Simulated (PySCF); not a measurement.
# CH6N+ (SMILES C[NH3+]): CAM-B3LYP/3-21G (max memory mb 1860)

What is the vertical singlet–triplet gap of CH6N+ at CAM-B3LYP/3-21G (max memory mb 1860)? 

Program for the calculation: PySCF 2.14.0.

## (1) The molecule

CH6N+ has 8 atoms, charge +1, and is taken as a singlet. SMILES: `C[NH3+]`. The shape is that of a PBE0-D4/def2-TZVP optimisation.

Bond lengths: C1–N2 1.497 Å, C1–H3 1.087 Å, C1–H4 1.088 Å, C1–H5 1.087 Å, N2–H6 1.023 Å, N2–H7 1.023 Å, N2–H8 1.023 Å. Some angles: C1–N2–H6 111.4°, C1–N2–H7 111.4°, C1–N2–H8 111.4°, N2–C1–H3 108.5°, N2–C1–H4 108.5°, N2–C1–H5 108.5°, H6–N2–H7 107.4°, H6–N2–H8 107.4°, H7–N2–H8 107.4°, H3–C1–H4 110.4°.

## (2) The energy at CAM-B3LYP/3-21G (max memory mb 1860)

Input file input.py:

```python
from pyscf import gto, dft

system = gto.M(
    atom='''
C   -0.225100   0.293000  -0.663400
N    0.218700  -0.284600   0.644500
H   -0.041000  -0.440800  -1.444600
H   -1.286800   0.519400  -0.597800
H    0.345600   1.199300  -0.851500
H    0.065500   0.371300   1.413900
H    1.214900  -0.515300   0.632300
H   -0.291800  -1.142300   0.866700
''',
    verbose=4,
    charge=1,
    max_memory=1860,
    basis='3-21g',
)

mf = dft.RKS(system)
mf.xc = 'cam-b3lyp'
mf.conv_tol = 1e-10
mf.grids.level = 4
mf.kernel()
if not mf.converged:
    mf = mf.newton().run(mf.mo_coeff, mf.mo_occ)

e_final = mf.e_tot
print(f'total energy: {e_final:.8f} hartree')
```

On the command line:

```sh
$ OMP_NUM_THREADS=1 python input.py
```

The program printed:

```text
PySCF version 2.14.0

[INPUT] num. atoms = 8
[INPUT] num. electrons = 18
[INPUT] charge = 1
[INPUT] spin (= nelec alpha-beta = 2S) = 0
[INPUT] symmetry False subgroup None
[INPUT] Mole.unit = angstrom
[INPUT] Symbol           X                Y                Z      unit          X                Y                Z       unit  Magmom
[INPUT]  1 C     -0.225100000000   0.293000000000  -0.663400000000 AA   -0.425377350640   0.553689754498  -1.253644311036 Bohr   0.0
[INPUT]  2 N      0.218700000000  -0.284600000000   0.644500000000 AA    0.413283103442  -0.537816055051   1.217928487282 Bohr   0.0
[INPUT]  3 H     -0.041000000000  -0.440800000000  -1.444600000000 AA   -0.077478771107  -0.832991275708  -2.729898359547 Bohr   0.0
[INPUT]  4 H     -1.286800000000   0.519400000000  -0.597800000000 AA   -2.431699577090   0.981523749099  -1.129678277265 Bohr   0.0
[INPUT]  5 H      0.345600000000   1.199300000000  -0.851500000000 AA    0.653089348650   2.266348541191  -1.609101795067 Bohr   0.0
[INPUT]  6 H      0.065500000000   0.371300000000   1.413900000000 AA    0.123777061159   0.701655310051   2.671883767523 Bohr   0.0
[INPUT]  7 H      1.214900000000  -0.515300000000   0.632300000000 AA    2.295828268734  -0.973775871988   1.194873828562 Bohr   0.0
[INPUT]  8 H     -0.291800000000  -1.142300000000   0.866700000000 AA   -0.551422083148  -2.158634152091   1.637825632161 Bohr   0.0

nuclear repulsion = 47.9675183145118
number of shells = 22
number of NR pGTOs = 48
number of NR cGTOs = 30
basis = 3-21g
ecp = {}

******** <class 'pyscf.dft.rks.RKS'> ********
method = RKS
initial guess = minao
damping factor = 0
level_shift factor = 0
DIIS = <class 'pyscf.scf.diis.CDIIS'>
diis_start_cycle = 1
diis_space = 8
diis_damp = 0
SCF conv_tol = 1e-10
SCF conv_tol_grad = None
SCF max_cycles = 50
direct_scf = True
direct_scf_tol = 1e-13
XC library pyscf.dft.libxc version 7.0.0
    S. Lehtola, C. Steigemann, M. J.T. Oliveira, and M. A.L. Marques.,  SoftwareX 7, 1–5 (2018)
XC functionals = cam-b3lyp
    T. Yanai, D. P. Tew, and N. C. Handy.,  Chem. Phys. Lett. 393, 51 (2004)
radial grids:
    Treutler-Ahlrichs [JCP 102, 346 (1995); DOI:10.1063/1.469408] (M4) radial grids

becke partition: Becke, JCP 88, 2547 (1988); DOI:10.1063/1.454033
pruning grids: <function nwchem_prune>
grids dens level: 4
symmetrized grids: False
atomic radii adjust function: <function treutler_atomic_radii_adjust>
small_rho_cutoff = 0
Set gradient conv threshold to 1e-05
Initial guess from minao.
tot grids = 150736
init E= -95.9164650600953
  HOMO = -0.422984306350327  LUMO = 0.0708295073338805  gap/eV = 13.43736
cycle= 1 E= -95.621384986877  delta_E= 0.295  |g|= 0.246  |ddm|=  2.1
  HOMO = -0.701908914349789  LUMO = -0.14681343648424  gap/eV = 15.10492
cycle= 2 E= -95.631787331277  delta_E= -0.0104  |g|= 0.226  |ddm|= 0.52
  HOMO = -0.693773749361375  LUMO = -0.120993437913318  gap/eV = 15.58615
cycle= 3 E= -95.6411636128389  delta_E= -0.00938  |g|= 0.017  |ddm|= 0.13
  HOMO = -0.691949143782214  LUMO = -0.114973335694333  gap/eV = 15.70031
cycle= 4 E= -95.6412212897025  delta_E= -5.77e-05  |g|= 0.00478  |ddm|= 0.0152
  HOMO = -0.692958437202701  LUMO = -0.11520517044996  gap/eV = 15.72147
cycle= 5 E= -95.6412267735759  delta_E= -5.48e-06  |g|= 0.00146  |ddm|= 0.00471
  HOMO = -0.692559407581475  LUMO = -0.115205096601253  gap/eV = 15.71061
cycle= 6 E= -95.641227283835  delta_E= -5.1e-07  |g|= 5.58e-05  |ddm|= 0.00121
  HOMO = -0.692585777625357  LUMO = -0.115200796130766  gap/eV = 15.71145
cycle= 7 E= -95.6412272855438  delta_E= -1.71e-09  |g|= 3.7e-06  |ddm|= 0.000154
  HOMO = -0.69258563797033  LUMO = -0.115200267351385  gap/eV = 15.71146
cycle= 8 E= -95.6412272855507  delta_E= -6.96e-12  |g|= 2.17e-07  |ddm|= 1.09e-05
  HOMO = -0.692585624599597  LUMO = -0.115200265666095  gap/eV = 15.71146
Extra cycle  E= -95.6412272855506  delta_E= 1.14e-13  |g|= 6.38e-08  |ddm|= 5.46e-07
converged SCF energy = -95.6412272855506
total energy: -95.64122729 hartree
```

Wall time 3.3 s (1 thread of Intel Xeon 6975P-C (Granite Rapids), shared host); peak memory 0.22 GiB.

## (3) The triplet

Input file run.py:

```python
from pyscf import gto, dft

system = gto.Mole()
system.atom = '''
C       -0.225100       0.293000      -0.663400
N        0.218700      -0.284600       0.644500
H       -0.041000      -0.440800      -1.444600
H       -1.286800       0.519400      -0.597800
H        0.345600       1.199300      -0.851500
H        0.065500       0.371300       1.413900
H        1.214900      -0.515300       0.632300
H       -0.291800      -1.142300       0.866700
'''
system.spin = 2
system.max_memory = 1860
system.charge = 1
system.verbose = 4
system.basis = '3-21g'
system.build()

calc0 = dft.UKS(system)
calc0.xc = 'cam-b3lyp'
calc0.grids.level = 4
calc0.conv_tol = 1e-10
calc0.kernel()
if not calc0.converged:
    calc0 = calc0.newton().run(calc0.mo_coeff, calc0.mo_occ)

e_final = calc0.e_tot
print('E(%s) = %.9f' % ('CAM-B3LYP', e_final))
```

On the command line:

```sh
$ OMP_NUM_THREADS=1 python run.py
```

The program printed:

```text
PySCF version 2.14.0

[INPUT] num. atoms = 8
[INPUT] num. electrons = 18
[INPUT] charge = 1
[INPUT] spin (= nelec alpha-beta = 2S) = 2
[INPUT] symmetry False subgroup None
[INPUT] Mole.unit = angstrom
[INPUT] Symbol           X                Y                Z      unit          X                Y                Z       unit  Magmom
[INPUT]  1 C     -0.225100000000   0.293000000000  -0.663400000000 AA   -0.425377350640   0.553689754498  -1.253644311036 Bohr   0.0
[INPUT]  2 N      0.218700000000  -0.284600000000   0.644500000000 AA    0.413283103442  -0.537816055051   1.217928487282 Bohr   0.0
[INPUT]  3 H     -0.041000000000  -0.440800000000  -1.444600000000 AA   -0.077478771107  -0.832991275708  -2.729898359547 Bohr   0.0
[INPUT]  4 H     -1.286800000000   0.519400000000  -0.597800000000 AA   -2.431699577090   0.981523749099  -1.129678277265 Bohr   0.0
[INPUT]  5 H      0.345600000000   1.199300000000  -0.851500000000 AA    0.653089348650   2.266348541191  -1.609101795067 Bohr   0.0
[INPUT]  6 H      0.065500000000   0.371300000000   1.413900000000 AA    0.123777061159   0.701655310051   2.671883767523 Bohr   0.0
[INPUT]  7 H      1.214900000000  -0.515300000000   0.632300000000 AA    2.295828268734  -0.973775871988   1.194873828562 Bohr   0.0
[INPUT]  8 H     -0.291800000000  -1.142300000000   0.866700000000 AA   -0.551422083148  -2.158634152091   1.637825632161 Bohr   0.0

nuclear repulsion = 47.9675183145118
number of shells = 22
number of NR pGTOs = 48
number of NR cGTOs = 30
basis = 3-21g
ecp = {}

******** <class 'pyscf.dft.uks.UKS'> ********
method = UKS
initial guess = minao
damping factor = 0
level_shift factor = 0
DIIS = <class 'pyscf.scf.diis.CDIIS'>
diis_start_cycle = 1
diis_space = 8
diis_damp = 0
SCF conv_tol = 1e-10
SCF conv_tol_grad = None
SCF max_cycles = 50
direct_scf = True
direct_scf_tol = 1e-13
number electrons alpha = 10  beta = 8
XC library pyscf.dft.libxc version 7.0.0
    S. Lehtola, C. Steigemann, M. J.T. Oliveira, and M. A.L. Marques.,  SoftwareX 7, 1–5 (2018)
XC functionals = cam-b3lyp
    T. Yanai, D. P. Tew, and N. C. Handy.,  Chem. Phys. Lett. 393, 51 (2004)
radial grids:
    Treutler-Ahlrichs [JCP 102, 346 (1995); DOI:10.1063/1.469408] (M4) radial grids

becke partition: Becke, JCP 88, 2547 (1988); DOI:10.1063/1.454033
pruning grids: <function nwchem_prune>
grids dens level: 4
symmetrized grids: False
atomic radii adjust function: <function treutler_atomic_radii_adjust>
small_rho_cutoff = 0
Set gradient conv threshold to 1e-05
tot grids = 150736
init E= -95.9164650600953
[... the frontier-level lines of each cycle are left out ...]



cycle= 1 E= -95.1747194593218  delta_E= 0.742  |g|= 0.207  |ddm|= 4.29


cycle= 2 E= -95.1942335163222  delta_E= -0.0195  |g|= 0.167  |ddm|= 1.06


cycle= 3 E= -95.2070743760299  delta_E= -0.0128  |g|= 0.0163  |ddm|= 0.214


cycle= 4 E= -95.2079494892706  delta_E= -0.000875  |g|= 0.0118  |ddm|= 0.239


cycle= 5 E= -95.208276909371  delta_E= -0.000327  |g|= 0.00966  |ddm|= 0.106


cycle= 6 E= -95.2086755620801  delta_E= -0.000399  |g|= 0.00403  |ddm|= 0.203


cycle= 7 E= -95.2088118111695  delta_E= -0.000136  |g|= 0.00148  |ddm|= 0.159


cycle= 8 E= -95.2088262354559  delta_E= -1.44e-05  |g|= 0.000672  |ddm|= 0.0417


cycle= 9 E= -95.2088314160222  delta_E= -5.18e-06  |g|= 0.000614  |ddm|= 0.0125


cycle= 10 E= -95.2088338636189  delta_E= -2.45e-06  |g|= 0.000608  |ddm|= 0.00373


cycle= 11 E= -95.2088373645395  delta_E= -3.5e-06  |g|= 0.000615  |ddm|= 0.00432


cycle= 12 E= -95.208829594325  delta_E= 7.77e-06  |g|= 0.000601  |ddm|= 0.00806


cycle= 13 E= -95.2088001391592  delta_E= 2.95e-05  |g|= 0.000567  |ddm|= 0.032


cycle= 14 E= -95.2087878793564  delta_E= 1.23e-05  |g|= 0.000532  |ddm|= 0.0149


cycle= 15 E= -95.208748266073  delta_E= 3.96e-05  |g|= 0.000467  |ddm|= 0.0733


cycle= 16 E= -95.208745861952  delta_E= 2.4e-06  |g|= 0.000551  |ddm|= 0.0112


cycle= 17 E= -95.2087432854075  delta_E= 2.58e-06  |g|= 0.000737  |ddm|= 0.0278


cycle= 18 E= -95.2087437850104  delta_E= -5e-07  |g|= 0.000262  |ddm|= 0.00331


cycle= 19 E= -95.2087437410246  delta_E= 4.4e-08  |g|= 0.000189  |ddm|= 0.00708


cycle= 20 E= -95.2087437618874  delta_E= -2.09e-08  |g|= 3.47e-05  |ddm|= 0.00151


cycle= 21 E= -95.2087437628485  delta_E= -9.61e-10  |g|= 2.33e-05  |ddm|= 0.000176


cycle= 22 E= -95.2087437632685  delta_E= -4.2e-10  |g|= 2.47e-05  |ddm|= 0.000159


cycle= 23 E= -95.2087437640887  delta_E= -8.2e-10  |g|= 2.13e-06  |ddm|= 0.000173


cycle= 24 E= -95.2087437640333  delta_E= 5.54e-11  |g|= 8.96e-07  |ddm|= 0.000122


Extra cycle  E= -95.2087437640375  delta_E= -4.12e-12  |g|= 6.33e-07  |ddm|= 1.73e-05
converged SCF energy = -95.2087437640375  <S^2> = 2.0035373  2S+1 = 3.0023573
E(CAM-B3LYP) = -95.208743764
```

Run time: 12 s. Hardware: 1 thread of Intel Xeon 6975P-C (Granite Rapids), shared host; peak memory 0.23 GiB.

## (4) Outcome

Level: CAM-B3LYP/3-21G (max memory mb 1860).

| quantity | value |
| --- | --- |
| singlet: total energy | -95.64123 Eh |
| singlet: HOMO energy | -18.85 eV |
| singlet: LUMO energy | -3.13 eV |
| singlet: HOMO–LUMO gap | 15.71 eV |
| triplet: total energy | -95.20874 Eh |
| triplet: HOMO energy (highest over α and β) | -7.63 eV |
| triplet: ⟨S²⟩ | 2.004 |
| vertical energy of the triplet above the singlet | 11.768 eV |

**Reading.** At this shape the triplet lies 11.77 eV (271 kcal/mol) above the singlet. Mulliken charges (singlet) run from -0.71 on N2 to +0.43 on H6.
